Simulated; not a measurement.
# C4H8S2: a spread of methods and bases, part 2 of 2

Gaussian basis; the settings change from run to run. Earlier steps stand in the parts before.

## Step 9: PBE/def2-SVPD

Options: a point charge of 1.00 e beside it.

File in.yaml:

```yaml
crystal:
  periodic: [false, false, false]
  atoms:
    - {symbol: C, position_ang: [0.200687, 1.300405, 0.332342]}
    - {symbol: C, position_ang: [-0.573809, 0.859598, -0.905953]}
    - {symbol: S, position_ang: [0.162273, -0.585916, -1.695795]}
    - {symbol: C, position_ang: [-0.284101, -1.846998, -0.472449]}
    - {symbol: S, position_ang: [-0.445972, -1.239972, 1.227711]}
    - {symbol: C, position_ang: [0.725316, 0.130654, 1.159513]}
    - {symbol: H, position_ang: [-0.457295, 1.922673, 0.947562]}
    - {symbol: H, position_ang: [1.051602, 1.921616, 0.034545]}
    - {symbol: H, position_ang: [-0.586177, 1.643646, -1.664713]}
    - {symbol: H, position_ang: [-1.610726, 0.625766, -0.660175]}
    - {symbol: H, position_ang: [0.490859, -2.613169, -0.534164]}
    - {symbol: H, position_ang: [-1.244795, -2.300916, -0.722259]}
    - {symbol: H, position_ang: [0.903485, 0.426457, 2.194566]}
    - {symbol: H, position_ang: [1.668651, -0.243823, 0.759268]}
basis:
  gaussian: {orbitals: def2-SVPD, point_charges: [{charge: 1.00, position_ang: [4.764, -0.108, 0.435]}]}
hamiltonian: {xc: {name: PBE}}
output: {forces: true}
```

Launch:

```console
dft run in.yaml --threads 2 --pin off --events-out ev --progress --plain --max-ram 22528MiB --backend cpu
```

Log, cut to the lines that bear on the results:

```text
Functional definition: PBE
  name "PBE"
  cite "Perdew, Burke & Ernzerhof, Phys. Rev. Lett. 77, 3865 (1996) doi:10.1103/PhysRevLett.77.3865"
  parent pbe
[...]
1728 factors; their error is unknown
[...]
mean field -25924.80858966 eV, -952.7191432037 hartree, gradient 3.8e-5 eV, S^2 0.000000; 0 other end points of the search recorded, 0 dependent functions left out
[...]
reference -25924.80865447 eV, -952.7191455852 hartree; 32, 32 occupied and 166, 166 virtual orbitals, 1728 factors
Total energy: -25924.80865447 eV, -952.7191455852 hartree
Atom 0 at     0.200687     1.300405     0.332342 Å, force    -0.016940    -0.172575    -0.072146 eV/Å
Atom 1 at    -0.573809     0.859598    -0.905953 Å, force     0.107317     0.122679     0.080814 eV/Å
Atom 2 at     0.162273    -0.585916    -1.695795 Å, force     0.485970    -0.058476    -0.651747 eV/Å
[...]
Atom 4 at    -0.445972    -1.239972     1.227711 Å, force    -0.322975    -0.277074     0.620465 eV/Å
Atom 5 at     0.725316     0.130654     1.159513 Å, force    -0.379676     0.234506     0.161788 eV/Å
Atom 6 at    -0.457295     1.922673     0.947562 Å, force    -0.231250     0.251337     0.279137 eV/Å
Atom 7 at     1.051602     1.921616     0.034545 Å, force     0.364673     0.365741    -0.157294 eV/Å
Atom 8 at    -0.586177     1.643646    -1.664713 Å, force    -0.037599     0.347621    -0.324875 eV/Å
Atom 9 at    -1.610726     0.625766    -0.660175 Å, force    -0.491550    -0.081264     0.103980 eV/Å
Atom 10 at     0.490859    -2.613169    -0.534164 Å, force     0.342309    -0.415029    -0.059633 eV/Å
Atom 11 at    -1.244795    -2.300916    -0.722259 Å, force    -0.465913    -0.226435    -0.100916 eV/Å
Atom 12 at     0.903485     0.426457     2.194566 Å, force     0.061442     0.143207     0.497521 eV/Å
Atom 13 at     1.668651    -0.243823     0.759268 Å, force     0.735287    -0.267824    -0.342287 eV/Å
Dipole moment:    -0.440022     0.199809     0.016901 e Å
```

It took 6 s on 2 threads of AMD EPYC 7R13, shared host.

Largest force 0.854 eV/Å, dipole 2.32 D.

## Step 10: SPW92/def2-mTZVP

This run has unrestricted orbitals, density fitting with def2-universal-jkfit.

in.yaml: that of step 9 with these lines changed.

```diff
@@ -18,4 +18,5 @@
 basis:
-  gaussian: {orbitals: def2-SVPD, point_charges: [{charge: 1.00, position_ang: [4.764, -0.108, 0.435]}]}
-hamiltonian: {xc: {name: PBE}}
+  gaussian: {orbitals: def2-mTZVP, fitting: {mean_field: def2-universal-jkfit}}
+magnetization: {spin_polarized: true, initial_magnetization: 0}
+hamiltonian: {xc: {name: SPW92}}
 output: {forces: true}
```

Launched as before.

Log, cut to the lines that bear on the results:

```text
Functional definition: SPW92
  name "SPW92"
  cite "Dirac, Proc. Camb. Phil. Soc. 26, 376 (1930) doi:10.1017/S0305004100016108"
  cite "Slater, Phys. Rev. 81, 385 (1951) doi:10.1103/PhysRev.81.385"
  cite "Perdew & Wang, Phys. Rev. B 45, 13244 (1992) doi:10.1103/PhysRevB.45.13244"
[...]
700 factors; integrals over basis functions are off by at most 3.3e-1 eV
[...]
mean field -25836.00385979 eV, -949.4556295751 hartree, gradient 3.6e-5 eV, S^2 0.000000; 0 other end points of the search recorded, 0 dependent functions left out
[...]
reference -25836.00389966 eV, -949.4556310400 hartree; 32, 32 occupied and 112, 112 virtual orbitals, 700 factors
Total energy: -25836.00389966 eV, -949.4556310400 hartree
Atom 0 at     0.200687     1.300405     0.332342 Å, force    -0.089379    -0.575553    -0.146916 eV/Å
[...]
Atom 4 at    -0.445972    -1.239972     1.227711 Å, force    -0.246003    -0.043633     0.253270 eV/Å
Atom 5 at     0.725316     0.130654     1.159513 Å, force    -0.314659     0.271914    -0.347643 eV/Å
Atom 6 at    -0.457295     1.922673     0.947562 Å, force    -0.206884     0.181603     0.183606 eV/Å
Atom 7 at     1.051602     1.921616     0.034545 Å, force     0.262659     0.179079    -0.091521 eV/Å
Atom 8 at    -0.586177     1.643646    -1.664713 Å, force    -0.022294     0.236294    -0.212549 eV/Å
Atom 9 at    -1.610726     0.625766    -0.660175 Å, force    -0.331521    -0.068472     0.117114 eV/Å
Atom 10 at     0.490859    -2.613169    -0.534164 Å, force     0.222650    -0.241659    -0.052939 eV/Å
Atom 11 at    -1.244795    -2.300916    -0.722259 Å, force    -0.284641    -0.164794    -0.050727 eV/Å
Atom 12 at     0.903485     0.426457     2.194566 Å, force     0.072825     0.091575     0.296514 eV/Å
Atom 13 at     1.668651    -0.243823     0.759268 Å, force     0.306230    -0.096226    -0.158899 eV/Å
Dipole moment:     0.035153     0.224924     0.058280 e Å
```

Run time: 2.3 s. Hardware: 2 threads of AMD EPYC 7R13, shared host.

Largest force 0.601 eV/Å, dipole 1.13 D, ⟨S²⟩ 0.000.

## Step 11: The runs in one table

```
             level  charge  multiplicity               geometry  functions  energy (eV)   time
LC-wPBE/def2-TZVPP       0             1                relaxed        320   -25942.767  4.3 s
   BHLYP/6-31++G**       0             3                 shaken        170   -25929.979   18 s
    B97/def2-TZVPD       0             1                 shaken        312   -25935.909   11 s
PBE-QIDH/def2-SVPD       0             1                 shaken        198   -25902.369   36 s
r2SCAN/def2-mTZVPP       0             1                 shaken        170   -25941.964    7 s
   BLYP/def2-mTZVP       0             1                 scaled        144   -25948.360  6.5 s
      RPBE/pcseg-2       0             1                relaxed        300   -25952.423    7 s
     PBE/def2-SVPD       0             1  relaxed, point charge        198   -25924.809    6 s
  SPW92/def2-mTZVP       0             1                relaxed        144   -25836.004  2.3 s
```

## Step 12: Outcome

The summary covers parts 1 to 2.

```
                                         quantity                     value
                                             runs                         9
                                         quickest   SPW92/def2-mTZVP, 2.3 s
                                          slowest  PBE-QIDH/def2-SVPD, 36 s
spread of total energies, same state and geometry                  116.4 eV
                  dipole, same state and geometry            1.11 to 1.13 D
```

**Reading.** PBE-QIDH/def2-SVPD took 15 times as long as SPW92/def2-mTZVP. The jobs differ in tasks and options as well as level. Total energies at one charge and spin differ by 116 eV between levels, so only differences within one level mean anything. At the PBE0-D4/def2-TZVP geometry and in the same state, runs without warnings or point charges leave forces up to 0.60 eV/Å (SPW92/def2-mTZVP), against 18.3 eV/Å where the atoms were moved.
